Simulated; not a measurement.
Rock-salt SrSe was calculated with PBE0 (plane waves, PAW).

Settings: plane-wave cutoff 460 eV, 8×8×8 k mesh, Fermi–Dirac smearing 0.01 eV, scalar-relativistic PAW data made under PBE.

Equation-of-state points:

| V (Å³/atom) | E − E_lowest (meV/atom) | P (GPa) |
|---|---|---|
| 29.274 | 11.09 | 2.491 |
| 30.045 | 2.39 | 1.151 |
| 30.559 | 0.00 | 0.349 |
| 31.585 | 2.38 | -1.052 |
| 32.356 | 9.65 | -1.955 |

**Question.** Estimate the bulk modulus from the pressures at 30.559 and 31.585 Å³/atom, and compare it with a fit to all energies.

**Answer.** B = −V dP/dV. Between V = 30.559 and 31.585 Å³/atom, dP/dV = (-1.052 − (0.349))/(31.585 − 30.559) = -1.37 GPa per Å³/atom; at the midpoint 31.072 Å³/atom this gives B ≈ 42.4 GPa. The third-order Birch–Murnaghan fit gives V0 = 30.799 Å³/atom, B0 = 44.0 GPa, B′ = 4.3, which lies 4 % above that estimate.

Measured, for comparison: equilibrium volume per atom 30.28 Å³/atom (room temperature, not corrected to a static lattice; as tabulated in Lucero et al. (2012), arXiv:1111.4515). Computed less measured: equilibrium volume per atom +1.7 %.

Computed values are for the static lattice.

The result took around 24 core-minutes (rough).
